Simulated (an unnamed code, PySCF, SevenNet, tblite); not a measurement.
Zinc-blende AlP, lattice parameter a

Reference value: 5.451 Å (measured, static lattice: zero-point anharmonic expansion removed; as tabulated in Mejia-Rodriguez and Trickey (2018), arXiv:1807.09216).

```csv
level (code),value (Å),error (%)
GFN1-xTB (tblite),5.566,+2.11
SevenNet-l3i5,5.500,+0.90
LDA (unnamed code),5.434,-0.31
PBE (unnamed code),5.508,+1.05
PBEsol-D3(BJ) (unnamed code),5.427,-0.44
HSE06 (unnamed code),5.476,+0.46
Hartree–Fock (unnamed code),5.538,+1.60
MP2 (PySCF),5.441 ± 0.02,-0.18
CCSD (PySCF),5.462 ± 0.02,+0.20
```

Once the reference is moved by up to 0.10 % (a margin picked here for doubts on the reference and the settings) and values within 0.10 % count as equal, the nearest by central value can be MP2 (-0.18 %) or CCSD (+0.20 %). Their bars of ± 0.02 Å are wider than their lead over LDA, PBEsol-D3(BJ) and HSE06, so these rows don't settle which of the five is nearest. Among them GFN1-xTB (+2.11 %) misses by most. Within 2 %: SevenNet-l3i5, LDA, PBE, PBEsol-D3(BJ), HSE06, Hartree–Fock, MP2, CCSD.

A ± on a computed value is a rough bar: the spread of its extrapolation, a floor set from checks against published values, or a statistical error. GFN1-xTB: the method was fitted mainly to molecules. GFN1-xTB: the gap of the solid is closed in this run. GFN1-xTB: the run uses a supercell at the zone centre in place of a k mesh. Cutoffs and k meshes differ between the levels. The unnamed code's density-functional and Hartree–Fock values are scalar-relativistic unless marked +SOC, with PAW data made under PBE.

Machine-learned potentials (SevenNet-l3i5) are trained on DFT data: a solid inside that data is no test of them.

Differences are worked out from the printed values.

The unnamed code is a program for electronic structure.
